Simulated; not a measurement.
YGa in space group Cmcm (No. 63; Y on 4c, Ga on 4c), DFT-PBE with PAW potentials, all energies at zero smearing, with the estimated change up to a 700 eV cutoff added, with one set of potentials and settings (totals compare only within such a set). Cell of 4 atoms (2 Y, 2 Ga): -15266.131 eV.

```
element                reference phase  E (eV/atom)
-------  -----------------------------  -----------
Y        P6_3/mmc, 2 atoms in the cell   -3848.6897
Ga           Cmce, 4 atoms in the cell   -3783.0259
```

Formation energy per atom, worked out: (-15266.131 − 2×(-3848.6897) − 2×(-3783.0259))/4 = -0.675 eV/atom (-65 kJ per mol of atoms), at 0 K, without zero-point energy or fitted corrections.

Measured, for comparison: ΔH_f (eV/atom) -0.74 [room temperature; 298 K; as given in Amanda Wang, Ryan Kingsbury, Matthew McDermott et al., Scientific Reports (2021), doi:10.1038/s41598-021-94550-5] against -0.67. The calculation is for a static lattice.

The first step of the workflow began from a Materials Project structure, measured or hypothetical; the Crystallography Open Database files this formula in space group No. 63, but the cells were not matched. Its standing as an ambient phase is unchecked. The PBE relaxation kept the symmetry of its start; its stability against distortions is not shown here. No spin polarisation was allowed. The references are the lowest solids computed at this level, not always the standard phases.

Potentials: the earlier of the program's two PAW sets.
